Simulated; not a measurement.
Results of BLYP (plane waves, PAW) for B20 (FeSi-type) RuSi.

Numerical settings: plane-wave cutoff 520 eV, 8×8×8 k mesh, Fermi–Dirac smearing 0.01 eV, no spin polarisation, scalar-relativistic PAW data made under PBE.

Cell (measured lattice):

Space group P2₁3 (No. 198); a = b = c = 4.706 Å, α = β = γ = 90.00°

```tsv
atom	site	symmetry	x	y	z
Si	4a	.3.	0.8379	0.8379	0.8379
Ru	4a	.3.	0.1301	0.1301	0.1301
```

Give the computed band gap, smallest direct gap on the k points sampled and direct gap at Γ.


- band gap = 0.21 eV
- smallest direct gap on the k points sampled = 0.34 eV
- direct gap at Γ = 1.37 eV

Measured, for comparison: band gap 0.28 ± 0.03 eV (temperature not stated, no zero-point or thermal correction, resistivity; middle of the range; as tabulated in Tomczak (2018), arXiv:1802.07220).

Note: cell and atoms aren't relaxed at this level (largest force component 0.07 eV/Å, pressure 14.9 GPa).

Spin–orbit coupling is not included.

Static lattice: no zero-point or thermal effects.

The program is an electronic-structure code.
